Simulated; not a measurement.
Results of PBE+SOC (plane waves, PAW) for chalcopyrite AgAlS2.

Numerical settings: plane-wave cutoff 520 eV, 8×8×8 k mesh, Fermi–Dirac smearing 0.01 eV, PAW data made under PBE.

Cell (measured lattice):

Space group I-42d (No. 122); a = b = 5.7200 Å, c = 10.1300 Å, α = β = γ = 90.00°

| atom | site | symmetry | x | y | z |
|---|---|---|---|---|---|
| Al | 4b | -4.. | 0.0000 | 0.0000 | 0.5000 |
| Ag | 4a | -4.. | 0.0000 | 0.0000 | 0.0000 |
| S | 8d | .2. | 0.2878 | 0.2500 | 0.1250 |
(The calculation used a cell of 8 atoms; values per cell refer to that cell.)

Task: Predict the band gap.

Result: 
- band gap: 1.94 eV (direct)

Measured, for comparison: band gap 3.6 eV (temperature not stated, not corrected to a static lattice, direct or pseudo-direct at Γ; as tabulated in Ghosh et al. (2024), arXiv:2401.16805). Computed (rounded) less measured: band gap -1.66 eV.

Note: cell and atoms aren't relaxed at this level (largest force component 0.21 eV/Å, pressure 2.8 GPa).

Computed values are for the static lattice.
